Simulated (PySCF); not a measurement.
For zinc-blende GaP, Hartree–Fock (PySCF, GTH pseudopotentials, Gaussian basis) gives:

```
Quantity                              Result
------------------------------  ------------
equilibrium lattice constant a       5.544 Å
bulk modulus B0                     94.0 GPa
cohesive energy                 2.10 eV/atom
```

Q: What does MP2 (GTH pseudopotentials, Gaussian basis, Ga 3d shell left out of the correlation; PySCF) give for the same quantities?

A: 
- lattice constant a: 5.493 Å (shrinks by 0.9 %)
- bulk modulus: 90.4 GPa (shrinks by 3.8 %, hardly a resolved change, as each value is uncertain by about 3 %)
- cohesive energy: 3.95 eV/atom (increases by 1.85 eV/atom)

For comparison: lattice constant a 5.439 Å (measured, static lattice: zero-point anharmonic expansion removed; as tabulated in Mejia-Rodriguez and Trickey (2018), arXiv:1807.09216); bulk modulus 89.6 GPa (measured, 0 K value with the zero-point phonon effect removed; as tabulated in Mejia-Rodriguez and Trickey (2018), arXiv:1807.09216); cohesive energy 3.61 eV/atom (measured, static lattice: zero-point vibration energy added, our sources range from 3.61 to 3.69; as tabulated in Mejia-Rodriguez and Trickey (2018), arXiv:1807.09216).

Changes are worked out from the printed values.

Unless a cell is named, each level is at its own relaxed cell (Hartree–Fock 21.30, MP2 20.71 Å³/atom).
